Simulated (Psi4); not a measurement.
# r2SCAN/6-311+G(d,p) run of C2H5Cl (chloroethane)

Aim: the vertical singlet–triplet gap of C2H5Cl (chloroethane) at r2SCAN/6-311+G**, from 2 runs. 

The calculation is run with Psi4 1.11.

**The experiment to reproduce.**

NIST CCCBDB quotes, for the gas: dipole moment 2.05 D.

How close the calculation comes is told below.

### 1 The molecule

The species is C2H5Cl (8 atoms), meant as a singlet with charge 0. As SMILES, `CCCl`. The shape is that of a PBE0-D4/def2-TZVP optimisation.

Bond lengths: C1–C2 1.507 Å, C2–Cl3 1.788 Å, C1–H4 1.094 Å, C1–H5 1.091 Å, C1–H6 1.091 Å, C2–H7 1.089 Å, C2–H8 1.089 Å. Some angles: C1–C2–Cl3 111.4°, C1–C2–H7 111.9°, C1–C2–H8 111.9°, Cl3–C2–H7 106.3°, Cl3–C2–H8 106.3°, C2–C1–H4 109.6°, C2–C1–H5 111.0°, C2–C1–H6 111.0°, H7–C2–H8 108.7°, H4–C1–H5 108.4°.

### 2 A single-point energy at r2SCAN/6-311+G(d,p)

Input file c2h5cl.xyz:

```xyz
8
C2H5Cl
C     -0.443010     0.585800    -0.310980
C      0.277050    -0.619150     0.237130
Cl     1.866810    -0.174460     0.923480
H     -1.409310     0.279580    -0.722170
H      0.135050     1.058950    -1.106120
H     -0.620590     1.325030     0.471490
H      0.475020    -1.361020    -0.535740
H     -0.281020    -1.094720     1.042920
```

Input file job.py:

```python
import psi4

psi4.set_memory('1600 MB')
psi4.set_num_threads(1)
psi4.set_output_file('run.log', False)

with open('c2h5cl.xyz') as f:
    atoms = ''.join(f.readlines()[2:])
m = psi4.geometry('0 1\n' + atoms + 'symmetry c1')

options = {'reference': 'rks', 'puream': True, 'e_convergence': 1e-09, 'd_convergence': 1e-08, 'scf_type': 'pk', 'dft_radial_points': 99, 'dft_spherical_points': 590}
psi4.set_options(options)

e_tot, wfn = psi4.energy("r2scan/6-311+G**", return_wfn=True)
psi4.oeprop(wfn, "MULLIKEN_CHARGES", "LOWDIN_CHARGES", "QUADRUPOLE")
print('E =', round(e_tot, 9))
```

Started as:

```sh
python job.py
```

run.log:

```text
[...]
  Running in c1 symmetry.
[...]
  Nuclear repulsion =  103.174907637560722
[...]
  Multiplicity = 1
[...]
  Nalpha       = 17
  Nbeta        = 17
[...]
    Number of basis functions: 104
[...]
   @RKS iter   1:  -538.96347260067262   -2.87115e-02   8.64774e-03 DIIS/ADIIS
[...]
   @RKS iter  11:  -539.37345842922196   -7.50333e-12   8.52850e-09 DIIS
[...]
    Orbital Energies [Eh]
    ---------------------
    Doubly Occupied:
       1A   -101.197949     2A    -10.096609     3A    -10.040728
       4A     -9.357837     5A     -7.104824     6A     -7.094476
       7A     -7.094400     8A     -0.825595     9A     -0.712508
      10A     -0.590891    11A     -0.449584    12A     -0.428370
      13A     -0.386728    14A     -0.348979    15A     -0.348079
      16A     -0.269537    17A     -0.267191
[...]
  @RKS Final Energy:  -539.37345842922196
   => Energetics <=
    Nuclear Repulsion Energy =            103.1749076375607217
    One-Electron Energy =                -945.7131550782337399
    Two-Electron Energy =                 344.0565045488867781
    DFT Exchange-Correlation Energy =     -40.8917155374356938
    Empirical Dispersion Energy =           0.0000000000000000
    VV10 Nonlocal Energy =                  0.0000000000000000
    Total Energy =                       -539.3734584292219552
[...]
 Multipole Moments:
 ------------------------------------------------------------------------------------
     Multipole            Electronic (a.u.)      Nuclear  (a.u.)        Total (a.u.)
 ------------------------------------------------------------------------------------
 L = 1.  Multiply by 2.5417464519 to convert [e a0] to [Debye]
 Dipole X            :          6.1469566           -6.9319484           -0.7849918
 Dipole Y            :         -0.8675715            0.7252773           -0.1422942
 Dipole Z            :          3.0902408           -3.4421857           -0.3519449
 Magnitude           :                                                    0.8719662
 L = 2.  Multiply by 1.3450342976 to convert [e a0^2] to [Debye ang]
 Quadrupole XX       :       -159.3237789          139.8804016          -19.4433774
 Quadrupole XY       :         25.6020731          -25.1760789            0.4259942
[...]
  Mulliken Charges: (a.u.)
   Center  Symbol    Alpha    Beta     Spin     Total
       1     C     3.25719  3.25719  0.00000 -0.51438
       2     C     3.23994  3.23994  0.00000 -0.47987
       3    CL     8.45430  8.45430  0.00000  0.09140
       4     H     0.42334  0.42334  0.00000  0.15332
       5     H     0.41535  0.41535  0.00000  0.16929
       6     H     0.41535  0.41535  0.00000  0.16930
       7     H     0.39727  0.39727  0.00000  0.20547
       8     H     0.39727  0.39727  0.00000  0.20547
   Total alpha = 17.00000, Total beta = 17.00000, Total charge = -0.00000
[...]
```

The script printed:

```text
E = -539.373458429
```

It took 31 s on 1 thread of Intel Xeon 6975P-C (Granite Rapids), shared host; peak memory 0.71 GiB.

### 3 The triplet at the same level

Input file c2h5cl.in:

```
memory 1.6 GB

molecule {
  0 3
  C     -0.83716757     1.10700156    -0.58766703
  C      0.52354862    -1.17002393     0.44811076
  Cl     3.52775963    -0.32968162     1.74512428
  H     -2.66320992     0.52832963    -1.36470352
  H      0.25520751     2.00112548    -2.09026386
  H     -1.17274514     2.50394381     0.89098697
  H      0.89765770    -2.57195505    -1.01240187
  H     -0.53105084    -2.06872098     1.97083317
  units bohr
  symmetry c1
}

set globals {
  reference            uks
  puream               true
  e_convergence        1e-09
  d_convergence        1e-08
  scf_type             pk
  dft_radial_points    99
  dft_spherical_points 590
  maxiter              100
}

E, wfn = energy('r2scan/6-311+G**', return_wfn=True)
```

Started as:

```sh
psi4 -n 1 c2h5cl.in c2h5cl.out
```

c2h5cl.out:

```text
[...]
  Running in c1 symmetry.
[...]
  Nuclear repulsion =  103.174907663305561
[...]
  Multiplicity = 3
[...]
  Nalpha       = 18
  Nbeta        = 16
[...]
    Number of basis functions: 104
[...]
   @UKS iter   1:  -538.57748002519634    3.57281e-01   9.85081e-03 ADIIS/DIIS
[...]
   @UKS iter  15:  -539.12784028646229   -1.03455e-11   4.63070e-09 DIIS
[...]
   @S^2 Observed:                2.004960537E+00
[...]
    Orbital Energies [Eh]
    ---------------------
    Alpha Occupied:
       1A   -101.281188     2A    -10.057580     3A    -10.037507
       4A     -9.434965     5A     -7.188090     6A     -7.176564
       7A     -7.168858     8A     -0.880325     9A     -0.732908
      10A     -0.607251    11A     -0.472766    12A     -0.450486
      13A     -0.400590    14A     -0.383030    15A     -0.357958
      16A     -0.338795    17A     -0.318732    18A     -0.052046
    Alpha Virtual:
      19A     -0.002074    20A      0.031631    21A      0.034689
      22A      0.036631    23A      0.066070    24A      0.080356
      25A      0.088996    26A      0.089439    27A      0.093580
[...]
  @UKS Final Energy:  -539.12784028646229
   => Energetics <=
    Nuclear Repulsion Energy =            103.1749076633055608
    One-Electron Energy =                -944.4756684635751753
    Two-Electron Energy =                 343.0253710223379358
    DFT Exchange-Correlation Energy =     -40.8524505085306302
    Empirical Dispersion Energy =           0.0000000000000000
    VV10 Nonlocal Energy =                  0.0000000000000000
    Total Energy =                       -539.1278402864622876
[...]
 Multipole Moments:
 ------------------------------------------------------------------------------------
     Multipole            Electronic (a.u.)      Nuclear  (a.u.)        Total (a.u.)
 ------------------------------------------------------------------------------------
 L = 1.  Multiply by 2.5417464519 to convert [e a0] to [Debye]
 Dipole X            :          6.5528941           -6.9319484           -0.3790543
 Dipole Y            :         -0.6793075            0.7252773            0.0459697
 Dipole Z            :          3.2528972           -3.4421857           -0.1892886
 Magnitude           :                                                    0.4261755
[...]
```

It took 63 s on 1 thread of Intel Xeon 6975P-C (Granite Rapids), shared host; peak memory 0.71 GiB.

### 4 Results

Level: r2SCAN/6-311+G**.

| quantity | value |
| --- | --- |
| singlet: total energy | -539.37346 Eh |
| singlet: dipole moment | 2.22 D |
| singlet: HOMO energy | -7.27 eV |
| singlet: LUMO energy | 0.00 eV |
| singlet: HOMO–LUMO gap | 7.27 eV |
| triplet: total energy | -539.12784 Eh |
| triplet: dipole moment | 1.08 D |
| triplet: HOMO energy (highest over α and β) | -1.42 eV |
| triplet: ⟨S²⟩ | 2.005 |
| vertical energy of the triplet above the singlet | 6.684 eV |

In words: At this shape the triplet lies 6.68 eV (154 kcal/mol) above the singlet. At r2SCAN/6-311+G**: Experiment gives 2.05 D for the dipole moment (NIST CCCBDB), so the computed value is 0.17 D (8 %) too high.
